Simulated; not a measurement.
**Data sheet: Sr (DFT)**

Sr:
```yaml
crystal:
  lattice:
    - [0.00000, 2.96449, 2.96449]
    - [2.96449, 0.00000, 2.96449]
    - [2.96449, 2.96449, 0.00000]
  atoms:
    - { symbol: Sr, position: [0.00000, 0.00000, 0.00000] }
```

Space group Fm-3m (No. 225), fcc (Cu type); conventional cell a = b = c = 5.929 Å, α = β = γ = 90.00°.

Method: plane-wave PAW PBE+D3(BJ). Geometry: relaxed at this level of theory. Other levels are named where they apply.

**Cell and energy**

Volume per atom: 52.10 Å³
Density: 2.79 g/cm³

**Electronic structure**

- Electronic character = metallic (no gap)
- Density of states at the Fermi level = 0.68 states/eV per atom (mean over ±0.08 eV)

Measured values beside these (the calculation is for a static lattice, so differences also hold thermal and zero-point effects unless the basis says static lattice):

| quantity | measured | PBE+D3(BJ) | basis and source |
|---|---|---|---|
| a (Å) | 6.045 | 5.929 | static lattice; 0 K; as given in Gábor I. Csonka, John P. Perdew, Adrienn Ruzsinszky et al., Physical Review B (2009), arXiv:0903.4037 |

The cell was relaxed with PBE+D3(BJ) under the symmetry of its start. The pairwise dispersion correction was not fitted to metals. Spin–orbit coupling is left out wherever it is not named.

Potentials: the earlier of the program's two PAW sets.
